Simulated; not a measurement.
Trigonal Te was calculated with G0W0@PBEsol (unnamed code hard PAW, contour deformation, complete-basis limit).

Numerical settings: largest k mesh 6×6×4 (not extrapolated in the mesh).

Cell (measured lattice):

Space group P3₂21 (No. 154); a = 4.4469 Å, b = 4.4469 Å, c = 5.9149 Å, α = 90.00°, β = 90.00°, γ = 120.00°

```json
[
 {"atom": "Te", "site": "3b", "symmetry": ".2.", "x": "0.7310", "y": "0.7310", "z": "0.5000"}
]
```

Predict the band gap.


band gap: 0.39 eV

Measured, for comparison: band gap 0.33 eV (temperature not stated, no zero-point or thermal correction, compiled measured gap; kind and temperature not stated; as tabulated in Kothakonda et al. (2022), arXiv:2208.02841).

Note: cell and atoms aren't relaxed at this level; the gap holds a correction of +0.03 eV to the complete basis; the gap is lowered by 0.03 eV for band edges off the mesh, as the parent functional finds them.

Spin–orbit coupling is not included; with these elements it can move the gap by several tenths of an eV or more.

Static lattice: no zero-point or thermal effects.

Computing time: roughly 4 core-hours.
